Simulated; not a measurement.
# SiH₃+ (triplet): one geometry, many settings at a displaced geometry (v1)

What do other methods and options give for SiH₃+ (triplet) at this geometry, and how long do they take?

The runs use an electronic-structure code, Gaussian basis; the settings change from run to run.

21 further runs of the same task are left out: 2 for a known fault of the program, 8 that didn't finish, 11 set aside as unsound or not needed.

## 1. The geometry

The geometry is a PBE0/def2-TZVP stationary point (not a proven minimum) with its atoms shifted at random (size 0.040 Å).

4 atoms, charge 1, spin multiplicity 3.

Atoms are counted from 1 here; the program's logs count them from 0.

Bond lengths: Si1–H2 1.512 Å, Si1–H3 1.647 Å, Si1–H4 1.692 Å. Angles: H2–Si1–H3 106.2°, H2–Si1–H4 104.4°, H3–Si1–H4 34.2°.

## 2. CASSCF(4,5)/cc-pVDZ

in.yaml reads:

```yaml
crystal:
  periodic: [false, false, false]
  atoms:
    - {symbol: Si, position_ang: [0.000303, 0.067411, -0.075832]}
    - {symbol: H, position_ang: [-0.000530, -1.241879, -0.831717]}
    - {symbol: H, position_ang: [0.486755, -0.286833, 1.457456]}
    - {symbol: H, position_ang: [-0.494664, -0.349648, 1.487258]}
basis:
  gaussian: {orbitals: cc-pVDZ}
total_charge: 1
magnetization: {spin_polarized: false, initial_magnetization: 2}
correlation: {active_space: {window: {electrons: 4, orbitals: 5}}}
scf: {lower_state_search: light}
```

The run is started by

```bash
dft run in.yaml --threads 1 --pin off --events-out ev --progress --plain --max-ram 2393MiB
```

Log:

```text
Functional definition: HF
  name "HF"
  cite "Fock, Z. Phys. 61, 126 (1930) doi:10.1007/BF01340294"
  parent pbe
  exchange = exact_x
  correlation = 0
314 factors; integrals over basis functions are off by at most 1.3e-3 eV
mean field evaluation 1: about -7897.1093 eV, gradient 7.9e0 eV
mean field evaluation 2: about -7897.1120 eV, gradient 7.9e0 eV
mean field evaluation 4: about -7897.7839 eV, gradient 6.6e-1 eV
mean field evaluation 8: about -7897.7939 eV, gradient 1.7e-3 eV
mean field -7897.79389469 eV, -290.2385723127 hartree, gradient 2.7e-6 eV, S^2 2.000000; 0 other end points of the search recorded, 0 dependent functions left out
reference -7897.79389469 eV, -290.2385723127 hartree; 9, 7 occupied and 24, 26 virtual orbitals, 314 factors
state -7898.59504742 eV, -290.2680141326 hartree
Total energy: -7898.59504742 eV, -290.2680141326 hartree
```

Wall time 0.24 s (1 thread of Arm Neoverse V2, shared host).

From the report: 100 determinants; active occupations 1.96, 1.00, 1.00, 0.02, 0.01.

## 3. BCCD(T) on UHF/def2-TZVP

in.yaml reads:

```yaml
crystal:
  periodic: [false, false, false]
  atoms:
    - {symbol: Si, position_ang: [0.000303, 0.067411, -0.075832]}
    - {symbol: H, position_ang: [-0.000530, -1.241879, -0.831717]}
    - {symbol: H, position_ang: [0.486755, -0.286833, 1.457456]}
    - {symbol: H, position_ang: [-0.494664, -0.349648, 1.487258]}
basis:
  gaussian: {orbitals: def2-TZVP}
total_charge: 1
magnetization: {spin_polarized: true, initial_magnetization: 2}
correlation: {method: bccd_t, electrons: valence}
```

The command is unchanged.

Log, shortened:

```text
Functional definition: HF
  name "HF"
  cite "Fock, Z. Phys. 61, 126 (1930) doi:10.1007/BF01340294"
  parent pbe
[...]
368 factors; integrals over basis functions are off by at most 9.7e-4 eV
[...]
mean field -7898.11051672 eV, -290.2502079580 hartree, gradient 6.9e-6 eV, S^2 2.007162; 0 other end points of the search recorded, 0 dependent functions left out
5 core orbitals not correlated: weight in the atoms' cores, before any rotation towards them, 1.000 or more for the frozen orbitals, at most 0.000 for the correlated occupied ones
reference -7898.11051672 eV, -290.2502079580 hartree; 4, 2 occupied and 46, 48 virtual orbitals, 368 factors
second order -2.38014054 eV of doubles, -0.00000000 eV of singles
cycle   1  -2.84111938 eV  change   -4.6e-1 eV  update   5.5e-2
[...]
cycle  11  -3.03403399 eV  change   -3.4e-7 eV  update   3.9e-6
perturbative correction -0.08586669 eV, -0.0031555426 hartree
Total energy: -7901.23041740 eV, -290.3648621931 hartree
```

It took 0.84 s on 1 thread of Arm Neoverse V2, shared host.

From the report: ⟨S²⟩ of the determinant 2.007 (pure triplet: 2.00); correlation -3.1199 eV; largest double amplitude 0.04.

## 4. NEVPT2(2,3)/cc-pVDZ

in.yaml: that of step 3 with these lines changed.

```diff
@@ -8,5 +8,5 @@
 basis:
-  gaussian: {orbitals: def2-TZVP}
+  gaussian: {orbitals: cc-pVDZ}
 total_charge: 1
-magnetization: {spin_polarized: true, initial_magnetization: 2}
-correlation: {method: bccd_t, electrons: valence}
+magnetization: {spin_polarized: false, initial_magnetization: 2}
+correlation: {method: sc_nevpt2, electrons: outside_noble_gas, active_space: {window: {electrons: 2, orbitals: 3}, states: [{multiplicity: 3, weights: [1, 1, 1]}], root: 2}}
```

Launched as before.

Log, shortened:

```text
Functional definition: HF
  name "HF"
  cite "Fock, Z. Phys. 61, 126 (1930) doi:10.1007/BF01340294"
  parent pbe
[...]
618 factors; integrals over basis functions are off by at most 2.1e-7 eV
[...]
mean field -7897.79392663 eV, -290.2385734868 hartree, gradient 2.8e-6 eV, S^2 2.000000; 0 other end points of the search recorded, 0 dependent functions left out
reference -7897.79392663 eV, -290.2385734868 hartree; 9, 7 occupied and 24, 26 virtual orbitals, 618 factors
state -7897.71105258 eV, -290.2355279214 hartree
state -7892.87233445 eV, -290.0577083100 hartree
state -7890.39878464 eV, -289.9668070310 hartree
state -7897.71105258 eV, -290.2355279214 hartree; corrected -7900.03901766 eV, -290.3210790602 hartree
state -7892.87233445 eV, -290.0577083100 hartree; corrected -7895.22716708 eV, -290.1442468128 hartree
state -7890.39878464 eV, -289.9668070310 hartree; corrected -7893.12656271 eV, -290.0670510261 hartree
Total energy: -7893.12656271 eV, -290.0670510261 hartree
```

Wall time 0.36 s (1 thread of Arm Neoverse V2, shared host).

From the report: 9 determinants; active occupations (of the averaged states) 0.67, 0.67, 0.67.

## 5. NEVPT4(SD)(4,4)/STO-3G

in.yaml reads:

```yaml
crystal:
  periodic: [false, false, false]
  atoms:
    - {symbol: Si, position_ang: [0.000303, 0.067411, -0.075832]}
    - {symbol: H, position_ang: [-0.000530, -1.241879, -0.831717]}
    - {symbol: H, position_ang: [0.486755, -0.286833, 1.457456]}
    - {symbol: H, position_ang: [-0.494664, -0.349648, 1.487258]}
basis:
  gaussian: {orbitals: STO-3G}
total_charge: 1
magnetization: {spin_polarized: false, initial_magnetization: 2}
correlation: {method: fic_nevpt4_sd, electrons: all, active_space: {window: {electrons: 4, orbitals: 4}}}
accuracy: high
```

The command is unchanged.

Log:

```text
Functional definition: HF
  name "HF"
  cite "Fock, Z. Phys. 61, 126 (1930) doi:10.1007/BF01340294"
  parent pbe
  exchange = exact_x
  correlation = 0
181 factors; integrals over basis functions are off by at most 1.2e-8 eV
mean field evaluation 1: about -7807.1929 eV, gradient 4.5e0 eV
mean field evaluation 2: about -7807.2004 eV, gradient 4.5e0 eV
mean field evaluation 4: about -7807.6682 eV, gradient 3.2e-1 eV
mean field evaluation 8: about -7807.6693 eV, gradient 1.8e-4 eV
mean field -7807.66929716 eV, -286.9265544423 hartree, gradient 2.2e-8 eV, S^2 2.000000; 0 other end points of the search recorded, 0 dependent functions left out
reference -7807.66929716 eV, -286.9265544423 hartree; 9, 7 occupied and 3, 5 virtual orbitals, 181 factors
state -7808.24219124 eV, -286.9476079115 hartree
state -7808.24219124 eV, -286.9476079115 hartree; corrected -7809.19485164 eV, -286.9826175353 hartree
Total energy: -7809.19485164 eV, -286.9826175353 hartree
```

It took 0.18 s on 1 thread of Arm Neoverse V2, shared host.

From the report: 36 determinants; active occupations 1.97, 1.00, 1.00, 0.03.

## 6. CISD/cc-pVDZ

in.yaml: that of step 5 with these lines changed.

```diff
@@ -8,6 +8,6 @@
 basis:
-  gaussian: {orbitals: STO-3G}
+  gaussian: {orbitals: cc-pVDZ}
 total_charge: 1
 magnetization: {spin_polarized: false, initial_magnetization: 2}
-correlation: {method: fic_nevpt4_sd, electrons: all, active_space: {window: {electrons: 4, orbitals: 4}}}
-accuracy: high
+correlation: {active_space: {ras: {orbitals: [7, 2, 24], electrons: 16, max_holes: 2, max_particles: 2}, fixed_orbitals: true}}
+output: {forces: true}
```

Launched as before.

Log, shortened:

```text
Functional definition: HF
  name "HF"
  cite "Fock, Z. Phys. 61, 126 (1930) doi:10.1007/BF01340294"
  parent pbe
[...]
314 factors; integrals over basis functions are off by at most 1.3e-3 eV
[...]
mean field -7897.79389469 eV, -290.2385723127 hartree, gradient 2.7e-6 eV, S^2 2.000000; 0 other end points of the search recorded, 0 dependent functions left out
reference -7897.79389469 eV, -290.2385723127 hartree; 9, 7 occupied and 24, 26 virtual orbitals, 314 factors
state -7900.70991512 eV, -290.3457340870 hartree
[...]
Total energy: -7900.70991512 eV, -290.3457340870 hartree
Atom 0 at     0.000303     0.067411    -0.075832 Å, force    -0.152417    -0.392530    -0.299678 eV/Å
Atom 1 at    -0.000530    -1.241879    -0.831717 Å, force     0.032944     0.358285     0.118921 eV/Å
Atom 2 at     0.486755    -0.286833     1.457456 Å, force    -0.814175    -0.129256     0.280895 eV/Å
Atom 3 at    -0.494664    -0.349648     1.487258 Å, force     0.933648     0.163501    -0.100139 eV/Å
Dipole moment:    -0.000296    -0.037257     0.243117 e Å
```

Run time: 3.5 s. Hardware: 1 thread of Arm Neoverse V2, shared host.

From the report: 243,513 determinants.

## 7. CASSCF(4,9)/def2-mTZVP

in.yaml: that of step 6 with these lines changed.

```diff
@@ -8,6 +8,7 @@
 basis:
-  gaussian: {orbitals: cc-pVDZ}
+  gaussian: {orbitals: def2-mTZVP}
 total_charge: 1
 magnetization: {spin_polarized: false, initial_magnetization: 2}
-correlation: {active_space: {ras: {orbitals: [7, 2, 24], electrons: 16, max_holes: 2, max_particles: 2}, fixed_orbitals: true}}
+correlation: {active_space: {window: {electrons: 4, orbitals: 9}, states: [{multiplicity: 3, weights: [1, 1]}, {multiplicity: 5, weights: [1]}], root: 1}}
+scf: {lower_state_search: full}
 output: {forces: true}
```

Same command.

Log, shortened:

```text
Functional definition: HF
  name "HF"
  cite "Fock, Z. Phys. 61, 126 (1930) doi:10.1007/BF01340294"
  parent pbe
[...]
508 factors; integrals over basis functions are off by at most 2.4e-7 eV
[...]
mean field -7897.48252870 eV, -290.2271298238 hartree, gradient 9.8e-7 eV, S^2 2.000000; 4 other end points of the search recorded, 0 dependent functions left out
reference -7897.48252870 eV, -290.2271298238 hartree; 9, 7 occupied and 22, 24 virtual orbitals, 508 factors
state -7898.39228491 eV, -290.2605627479 hartree
state -7893.54165123 eV, -290.0823052481 hartree
state -7889.30949253 eV, -289.9267762845 hartree
[...]
Total energy: -7893.54165123 eV, -290.0823052481 hartree
Atom 0 at     0.000303     0.067411    -0.075832 Å, force     0.377700     1.914725    -9.035204 eV/Å
Atom 1 at    -0.000530    -1.241879    -0.831717 Å, force    -0.055707     0.285329     0.125880 eV/Å
Atom 2 at     0.486755    -0.286833     1.457456 Å, force    -4.933740    -1.213959     4.173311 eV/Å
Atom 3 at    -0.494664    -0.349648     1.487258 Å, force     4.611748    -0.986095     4.736013 eV/Å
Dipole moment:    -0.000400    -0.104211     0.374600 e Å
```

Run time: 6.5 s. Hardware: 1 thread of Arm Neoverse V2, shared host.

From the report: 1,296 determinants; active occupations (of the averaged states) 1.63, 0.99, 0.67, 0.66, 0.03, 0.01, 0.00, 0.00, 0.00.

## 8. CCSDT(Q)/B on UHF/cc-pVDZ

in.yaml reads:

```yaml
crystal:
  periodic: [false, false, false]
  atoms:
    - {symbol: Si, position_ang: [0.000303, 0.067411, -0.075832]}
    - {symbol: H, position_ang: [-0.000530, -1.241879, -0.831717]}
    - {symbol: H, position_ang: [0.486755, -0.286833, 1.457456]}
    - {symbol: H, position_ang: [-0.494664, -0.349648, 1.487258]}
basis:
  gaussian: {orbitals: cc-pVDZ}
total_charge: 1
magnetization: {spin_polarized: true, initial_magnetization: 2}
correlation: {method: ccsdt_q_b, electrons: valence}
output: {forces: true}
```

The command is unchanged.

Log, shortened:

```text
Functional definition: HF
  name "HF"
  cite "Fock, Z. Phys. 61, 126 (1930) doi:10.1007/BF01340294"
  parent pbe
[...]
618 factors; integrals over basis functions are off by at most 2.1e-7 eV
[...]
mean field -7897.84591110 eV, -290.2404838809 hartree, gradient 3.4e-6 eV, S^2 2.005815; 0 other end points of the search recorded, 0 dependent functions left out
5 core orbitals not correlated: weight in the atoms' cores, before any rotation towards them, 1.000 or more for the frozen orbitals, at most 0.000 for the correlated occupied ones
reference -7897.84591110 eV, -290.2404838809 hartree; 4, 2 occupied and 24, 26 virtual orbitals, 618 factors
second order -2.12679966 eV of doubles, -0.00000000 eV of singles
cycle   1  -2.58058863 eV  change   -4.5e-1 eV  update   5.7e-2
[...]
cycle  15  -2.86100338 eV  change   -1.1e-7 eV  update   1.8e-7
perturbative correction -0.00125678 eV, -0.0000461857 hartree
[...]
Total energy: -7900.70817126 eV, -290.3456700016 hartree
Atom 0 at     0.000303     0.067411    -0.075832 Å, force    -0.151564    -0.252772    -0.341795 eV/Å
Atom 1 at    -0.000530    -1.241879    -0.831717 Å, force     0.032697     0.249938     0.065300 eV/Å
Atom 2 at     0.486755    -0.286833     1.457456 Å, force    -0.736206    -0.139612     0.325993 eV/Å
Atom 3 at    -0.494664    -0.349648     1.487258 Å, force     0.855073     0.142446    -0.049498 eV/Å
Dipole moment:    -0.000191    -0.043773     0.240651 e Å
```

Wall time 14 s (1 thread of Arm Neoverse V2, shared host); peak memory 0.31 GiB.

From the report: ⟨S²⟩ of the determinant 2.006 (pure triplet: 2.00); correlation -2.8623 eV; T1 0.017; largest double amplitude 0.04.

## 9. CCSD on UHF/cc-pVDZ

in.yaml: that of step 8 with these lines changed.

```diff
@@ -11,3 +11,3 @@
 magnetization: {spin_polarized: true, initial_magnetization: 2}
-correlation: {method: ccsdt_q_b, electrons: valence}
-output: {forces: true}
+correlation: {method: ccsd, electrons: valence}
+scf: {omitted_lower_state_checks: [cluster_reference]}
```

The command is unchanged.

Log, shortened:

```text
Functional definition: HF
  name "HF"
  cite "Fock, Z. Phys. 61, 126 (1930) doi:10.1007/BF01340294"
  parent pbe
[...]
314 factors; integrals over basis functions are off by at most 1.3e-3 eV
[...]
mean field -7897.84587878 eV, -290.2404826930 hartree, gradient 3.3e-6 eV, S^2 2.005815; 0 other end points of the search recorded, 0 dependent functions left out
5 core orbitals not correlated: weight in the atoms' cores, before any rotation towards them, 1.000 or more for the frozen orbitals, at most 0.000 for the correlated occupied ones
reference -7897.84587878 eV, -290.2404826930 hartree; 4, 2 occupied and 24, 26 virtual orbitals, 314 factors
second order -2.12678333 eV of doubles, -0.00000000 eV of singles
cycle   1  -2.58060009 eV  change   -4.5e-1 eV  update   5.3e-2
[...]
cycle  11  -2.78071072 eV  change   -8.9e-7 eV  update   2.1e-6
Total energy: -7900.62658950 eV, -290.3426719272 hartree
Checks for a lower state left out: cluster_reference
```

Wall time 0.24 s (1 thread of Arm Neoverse V2, shared host).

From the report: ⟨S²⟩ of the determinant 2.006 (pure triplet: 2.00); correlation -2.7807 eV; T1 0.016; largest double amplitude 0.04.

## 10. HF/cc-pVDZ

in.yaml: that of step 9 with these lines changed.

```diff
@@ -10,4 +10,4 @@
 total_charge: 1
-magnetization: {spin_polarized: true, initial_magnetization: 2}
-correlation: {method: ccsd, electrons: valence}
-scf: {omitted_lower_state_checks: [cluster_reference]}
+magnetization: {spin_polarized: false, initial_magnetization: 2}
+hamiltonian: {xc: hf}
+output: {orbitals: {seedname: orbitals}}
```

The command is unchanged.

Log:

```text
Functional definition: HF
  name "HF"
  cite "Fock, Z. Phys. 61, 126 (1930) doi:10.1007/BF01340294"
  parent pbe
  exchange = exact_x
  correlation = 0
314 factors; integrals over basis functions are off by at most 1.3e-3 eV
mean field evaluation 1: about -7897.1093 eV, gradient 7.9e0 eV
mean field evaluation 2: about -7897.1120 eV, gradient 7.9e0 eV
mean field evaluation 4: about -7897.7839 eV, gradient 6.6e-1 eV
mean field evaluation 8: about -7897.7939 eV, gradient 1.7e-3 eV
mean field -7897.79389469 eV, -290.2385723127 hartree, gradient 6.5e-6 eV, S^2 2.000000; 0 other end points of the search recorded, 0 dependent functions left out
reference -7897.79389469 eV, -290.2385723127 hartree; 9, 7 occupied and 24, 26 virtual orbitals, 314 factors
Total energy: -7897.79389469 eV, -290.2385723127 hartree
```

It took 0.12 s on 1 thread of Arm Neoverse V2, shared host.

## 11. The runs in one table

Where basis and cores are those of an earlier FCI/cc-pVDZ run (-7900.7081 eV), and the state is the same kind, the miss against it is given.

| level | correlated | functions | energy (eV) | from FCI (meV) | time |
| --- | --- | --- | --- | --- | --- |
| CASSCF(4,5)/cc-pVDZ |  | 33 | -7898.5950 | 2113.0 | 0.24 s |
| BCCD(T) on UHF/def2-TZVP | valence | 55 | -7901.2304 |  | 0.84 s |
| NEVPT2(2,3)/cc-pVDZ (excited root 2 of an average) | outside noble gas | 33 | -7893.1266 |  | 0.36 s |
| NEVPT4(SD)(4,4)/STO-3G | all | 12 | -7809.1949 |  | 0.18 s |
| CISD/cc-pVDZ | all | 33 | -7900.7099 |  | 3.5 s |
| CASSCF(4,9)/def2-mTZVP (excited root 1 of an average) |  | 31 | -7893.5417 |  | 6.5 s |
| CCSDT(Q)/B on UHF/cc-pVDZ | valence | 33 | -7900.7082 | -0.1 | 14 s |
| CCSD on UHF/cc-pVDZ | valence | 33 | -7900.6266 | 81.5 | 0.24 s |
| HF/cc-pVDZ |  | 33 | -7897.7939 | 2914.2 | 0.12 s |

## 12. What came out

```
quantity                            value
    runs                                9
quickest               HF/cc-pVDZ, 0.12 s
 slowest  CCSDT(Q)/B on UHF/cc-pVDZ, 14 s
```

Total energies in different bases, with other cores or another treatment of relativity can't be set against each other. CCSDT(Q)/B on UHF/cc-pVDZ took 117 times as long as HF/cc-pVDZ; the jobs differ in more than the method. Among the correlated runs with a miss given, it spans -0 to +81 meV. Hartree-Fock, CASSCF and CASCI lack dynamic correlation by design.
